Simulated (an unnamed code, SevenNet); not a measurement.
## Zinc-blende AlSb, elastic constant C11

Reference value: 87.7 GPa (measured, temperature not stated, no zero-point or thermal correction; as tabulated in Oses et al. (2018), arXiv:1811.08464).

```csv
level (code),value (GPa),cell (Å³/atom),difference (%)
SevenNet-0 (SevenNet),69.1,30.23,-21
LDA (unnamed code),84.3,28.47,-3.9
PBE (unnamed code),76.6,30.15,-12.7
PBEsol (unnamed code),80.6,29.18,-8.1
PBE-D3(BJ) (unnamed code),81.2,29.06,-7.4
r²SCAN (unnamed code),86.1,29.46,-1.8
B3LYP (VWN-RPA form) (unnamed code),82.2,30.36,-6.3
HSE06 (unnamed code),87.2,29.35,-0.6
LC-ωPBE (unnamed code),105,28.18,+19.7
r²SCAN0 (unnamed code),93.1,28.98,+6.2
r²SCANh (unnamed code),89.0,29.27,+1.5
Hartree–Fock (unnamed code),101,30.44,+15.2
```

The reference's temperature isn't stated, so close values are not ranked against it.

The measured value isn't corrected to a static lattice, so vibrations enter the comparison. A static lattice is as a rule stiffer than a warm one, by over a tenth in soft solids.  PBE-D3(BJ): the dispersion coefficients are held fixed in the derivatives. Each level is taken at its own relaxed cell. Cutoffs and k meshes differ between the levels. The unnamed code's density-functional and Hartree–Fock values are scalar-relativistic unless marked +SOC, with PAW data made under PBE.

Machine-learned potentials (SevenNet-0) are trained on DFT data, which may include these solids.

Differences are worked out from the printed values.

The unnamed code is an electronic-structure program.
